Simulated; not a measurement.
### Question
CaF$_{2}$ (fluorite, Fm-3m) is relaxed with plane-wave PAW r²SCAN. What lattice parameters of the conventional cell result?

### Answer
a = 5.439 Å.

### Question
Is it a metal or does it have a gap at this level?

### Answer
A gap of 8.03 eV, indirect.

Measured, for comparison: gap (eV) 11.80 [indirect; temperature not stated; as given in E. Cadelano, G. Cappellini, The European Physical Journal B (2011), arXiv:1107.5962] against 8.03; a (Å) 5.466 [temperature not stated; as given in M. Råsander, M. A. Moram, The Journal of Chemical Physics (2015), arXiv:1505.02379] against 5.439. The calculation is for a static lattice.

The r²SCAN relaxation kept the symmetry of its start.

Potentials: the later of the program's two PAW sets.
